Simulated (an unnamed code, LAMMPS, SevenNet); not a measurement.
## How well does each level of theory give the elastic constant C44 of fcc Ca?

Reference value: 16 GPa (measured, temperature not stated, not corrected to a static lattice; as tabulated in Jones et al. (2010), arXiv:1012.0803).

Question: What do Lennard-Jones kanhaiya2021, SevenNet-0, LDA, PBE, PBEsol, r²SCAN, HSE06 give, and how far is each from the reference?

Answer: 
| level (code) | value (GPa) | cell (Å³/atom) | difference (%) |
|---|---|---|---|
| Lennard-Jones kanhaiya2021 (LAMMPS) | 29.4 | 42.53 | +84 |
| SevenNet-0 | 9.49 | 42.15 | -41 |
| LDA (unnamed code) | 11.7 | 38.01 | -27 |
| PBE (unnamed code) | 14.6 | 42.18 | -8.8 |
| PBEsol (unnamed code) | 14.3 | 40.57 | -10.6 |
| r²SCAN (unnamed code) | 17.4 | 43.13 | +8.8 |
| HSE06 (unnamed code) | 18.9 | 43.69 | +18.1 |

The reference's temperature isn't stated, so close values are not ranked against it. Off by more than 25 %, or 35 % on the side where a correction would as a rule narrow the miss (bounds picked here): Lennard-Jones kanhaiya2021 (+84 %), SevenNet-0 (-41 %), LDA (-27 %).

The measured value isn't corrected to a static lattice, so vibrations enter the comparison. A static lattice is as a rule stiffer than a warm one, by over a tenth in soft solids.  HSE06: hybrids on metals are sensitive to the k mesh. Each level is taken at its own relaxed cell. Cutoffs and k meshes differ between the levels. The unnamed code's density-functional and Hartree–Fock values are scalar-relativistic unless marked +SOC, with PAW data made under PBE.

Empirical potentials (Lennard-Jones kanhaiya2021) are fitted to chosen data: where that held the value shown, agreement is built in, and what lay outside the fit can be far off. Machine-learned potentials (SevenNet-0) are trained on DFT data: a solid inside that data is no test of them.

Differences are worked out from the printed values.

The unnamed code is a program for electronic structure.
